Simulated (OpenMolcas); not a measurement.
# C2H5Cl (chloroethane) at r2SCAN/ANO-XS-VDZP (DKH2)

What is the vertical singlet–triplet gap of C2H5Cl (chloroethane) at r2SCAN/ANO-XS-VDZP (DKH2)? 

The results are computed with OpenMolcas 26.06.

**What was measured.**

From NIST CCCBDB, for the gas: dipole moment 2.05 D.

The results are compared with them further down.

**1. Starting point**

C2H5Cl has 8 atoms, charge 0, and is taken as a singlet. SMILES: `CCCl`. The coordinates come from a PBE0-D4/def2-TZVP relaxation.

Bond lengths: C1–C2 1.507 Å, C2–Cl3 1.788 Å, C1–H4 1.094 Å, C1–H5 1.091 Å, C1–H6 1.091 Å, C2–H7 1.089 Å, C2–H8 1.089 Å. Some angles: C1–C2–Cl3 111.4°, C1–C2–H7 111.9°, C1–C2–H8 111.9°, Cl3–C2–H7 106.3°, Cl3–C2–H8 106.3°, C2–C1–H4 109.6°, C2–C1–H5 111.0°, C2–C1–H6 111.0°, H7–C2–H8 108.7°, H4–C1–H5 108.4°.

**2. The energy at r2SCAN/ANO-XS-VDZP (DKH2)**

job.input

```
* C2H5Cl Kohn-Sham DFT

&gateway
  coord
  8
  bohr
  C     -0.83716757     1.10700156    -0.58766703
  C      0.52354862    -1.17002393     0.44811076
  Cl     3.52775963    -0.32968162     1.74512428
  H     -2.66320992     0.52832963    -1.36470352
  H      0.25520751     2.00112548    -2.09026386
  H     -1.17274514     2.50394381     0.89098697
  H      0.89765770    -2.57195505    -1.01240187
  H     -0.53105084    -2.06872098     1.97083317
  basis
  ANO-XS-VDZP
  group
  NoSym

&seward
  relativistic
  R02E00
  gridinput
  Grid=SG1Grid
  End of Grid

&scf
  ksdft
  2
  1.0 MGGA_X_R2SCAN
  1.0 MGGA_C_R2SCAN
  prorbitals
  1 1
```

Run with:

```bash
$ export MOLCAS_MEM=1860
$ pymolcas job.input > job.log
```

The program printed:

```text
--- Start Module: gateway ---
[...]
--- Stop Module: gateway /rc=_RC_ALL_IS_WELL_ ---
--- Start Module: seward ---
[...]
      Basis functions           71
--- Stop Module: seward /rc=_RC_ALL_IS_WELL_ ---
[...]
--- Start Module: scf ---
[...]
       Convergence after  11 Iterations
[...]
::    Total KS-DFT energy                            -540.7670149169
[...]
      Total spin, S                                     0.0000000000
[...]
      Total electronic charge=   34.000000
      Total            charge=   -0.000000
[...]
      Dipole Moment (debye):
      Origin of the operator (angstrom)=    0.9620   -0.0983    0.4773
                   X= -1.8700E+00               Y= -3.4244E-01               Z= -8.3780E-01           Total=  2.0775E+00
      Quadrupole Moment (debye*angstrom):
[...]
--- Stop Module: scf /rc=_RC_ALL_IS_WELL_ ---
[...]
```

Wall time 6 s (1 thread of Arm Neoverse V1, shared host); peak memory 0.42 GiB.

**3. The triplet at the same level**

job.inp

```
>>> EXPORT MOLCAS_PRINT=2

&GATEWAY
 COORD
 8
 bohr
 C     -0.83716757     1.10700156    -0.58766703
 C      0.52354862    -1.17002393     0.44811076
 Cl     3.52775963    -0.32968162     1.74512428
 H     -2.66320992     0.52832963    -1.36470352
 H      0.25520751     2.00112548    -2.09026386
 H     -1.17274514     2.50394381     0.89098697
 H      0.89765770    -2.57195505    -1.01240187
 H     -0.53105084    -2.06872098     1.97083317
 BASIS=ANO-XS-VDZP
 GROUP=NoSym

&SEWARD
 RELATIVISTIC=R02E00
 GRIDINPUT
 Grid=SG1Grid
 End of Grid

&SCF
 UHF
 SPIN=3
 KSDFT=2
 1.0 MGGA_X_R2SCAN
 1.0 MGGA_C_R2SCAN
 PRORBITALS=1 1
```

Run with:

```bash
$ export MOLCAS_MEM=1860
$ pymolcas job.inp > job.log
```

The program printed:

```text
--- Start Module: gateway ---
[...]
--- Stop Module: gateway /rc=_RC_ALL_IS_WELL_ ---
--- Start Module: seward ---
[...]
      Basis functions           71
--- Stop Module: seward /rc=_RC_ALL_IS_WELL_ ---
[...]
--- Start Module: scf ---
[...]
       Convergence after  19 Iterations
[...]
::    Total KS-DFT energy                            -540.5074798913
[...]
      Total spin, S                                     1.0016624704
[...]
      Total electronic charge=   34.000000
      Total            charge=   -0.000000
[...]
      Dipole Moment (debye):
      Origin of the operator (angstrom)=    0.9620   -0.0983    0.4773
                   X= -3.7685E-01               Y= -2.2339E-01               Z= -1.4277E-01           Total=  4.6077E-01
      Quadrupole Moment (debye*angstrom):
[...]
--- Stop Module: scf /rc=_RC_ALL_IS_WELL_ ---
[...]
```

Run time: 11 s. Hardware: 1 thread of Arm Neoverse V1, shared host; peak memory 0.42 GiB.

**4. Results**

Level: r2SCAN/ANO-XS-VDZP (DKH2).

| quantity | value |
| --- | --- |
| singlet: total energy | -540.76701 Eh |
| singlet: dipole moment | 2.08 D |
| singlet: HOMO energy | -6.97 eV |
| singlet: LUMO energy | 0.70 eV |
| singlet: HOMO–LUMO gap | 7.67 eV |
| triplet: total energy | -540.50748 Eh |
| triplet: dipole moment | 0.46 D |
| triplet: HOMO energy (highest over α and β) | -0.30 eV |
| triplet: ⟨S²⟩ | 2.005 |
| vertical energy of the triplet above the singlet | 7.062 eV |

In words: This program's gradients are faulty for this kind of reference, so any forces in the log (triplet) can't be trusted; the energy can. At this shape the triplet lies 7.06 eV (163 kcal/mol) above the singlet. At r2SCAN/ANO-XS-VDZP: The measured dipole moment is 2.05 D (NIST CCCBDB); the computed value is 0.03 D (1.3 %) too high. Mulliken charges (triplet) run from -0.55 on C2 to +0.20 on H7.
